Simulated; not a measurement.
CuCl (zinc blende): measured values beside static-lattice DFT from the program (plane waves, PAW), each functional on its own relaxed cell.

Basis and source of the measured values:
- a, V: 0 K or low temperature; extrapolated to low temperature; as given in arXiv:1206.3780
- B₀: temperature not stated; as given in Abhijith M. Gopakumar, M. K. Gupta, R. Mittal et al., Physical Chemistry Chemical Physics (2017), arXiv:1612.07068
- gap: 0 K or low temperature; 2 K; as given in arXiv:1206.3780
- ε∞: room temperature; as given in Albert Feldman, Deane Horowitz, Journal of the Optical Society of America (1969), doi:10.1364/josa.59.001406
- ΔH_f: room temperature; 298 K; as given in CRC Handbook of Chemistry and Physics, Standard Thermodynamic Properties of Chemical Substances

| quantity | measured | LDA | PBE |
|---|---|---|---|
| a (Å) | 5.409 | ? | 5.423 |
| V (Å³/atom) | 19.79 | ? | 19.94 |
| B₀ (GPa) | 38.1 | ? | 48.9 |
| gap (eV) | 3.39 | ? | 0.52 |
| ε∞ | 3.61 | ? | – |
| ΔH_f (eV/atom) | -0.71 | ? | -0.38 |

Task: Complete the blanks.

Result: 
- a (Å), LDA: 5.207
- V (Å³/atom), LDA: 17.65
- B₀ (GPa), LDA: 74.4
- gap (eV), LDA: 0.64
- ε∞, LDA: 5.61
- ΔH_f (eV/atom), LDA: -0.40

Where the basis is not the static lattice, differences also hold thermal and zero-point effects, which the calculations leave out.

All cells were relaxed under the symmetry of their starts (and spin orders); stability against distortions was not tested throughout. Rows with no word on spin ran without spin polarisation.

Potentials: the earlier of the program's two PAW sets. The files were generated under PBE; for other functionals the program regenerates the frozen cores, and for LDA and PBEsol the local potential too.

The program is a plane-wave DFT code.

Formation energies count from the lowest solids of the elements computed at the same level, not from gases.
